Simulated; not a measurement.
For chalcopyrite AgGaS2, PBEsol (PAW) gives:

| Quantity | Result |
|---|---|
| lattice parameter a | 5.652 Å |
| lattice parameter c | 10.497 Å |
| bulk modulus | 72.3 GPa |
| cohesive energy | 3.75 eV/atom |
| band gap at the measured cell (atoms relaxed with PBEsol) | 0.89 eV |

What does r²SCAN (PAW) give for the same quantities?


- lattice constant a: 5.757 Å (goes up by 1.9 %)
- lattice parameter c: 10.389 Å (falls by 1.0 %)
- bulk modulus: 68.3 GPa (drops by 5.5 %)
- cohesive energy: 3.54 eV/atom (falls by 0.21 eV/atom)
- band gap at the measured cell (atoms relaxed with PBEsol): 1.48 eV (rises by 0.59 eV)

For comparison: bulk modulus 67 GPa (measured, temperature not stated, no zero-point or thermal correction, sources range from 60.0 to 72.2; as tabulated in Toher et al. (2017), arXiv:1611.05714); band gap 2.73 eV (measured, temperature not stated, no zero-point or thermal correction, direct or pseudo-direct at Γ; as tabulated in Ghosh et al. (2024), arXiv:2401.16805).

Changes are worked out from the printed values.

Unless a cell is named, each level is at its own relaxed cell (PBEsol 20.96, r²SCAN 21.52 Å³/atom).

Levels without +SOC have no spin–orbit coupling; where heavier elements are present it shifts gaps, mostly down, and can invert bands. Density-functional gaps are differences of (generalised) Kohn–Sham levels.

The program's density-functional and Hartree–Fock values are scalar-relativistic unless marked +SOC, with PAW data made under PBE.

The program is an electronic-structure code.
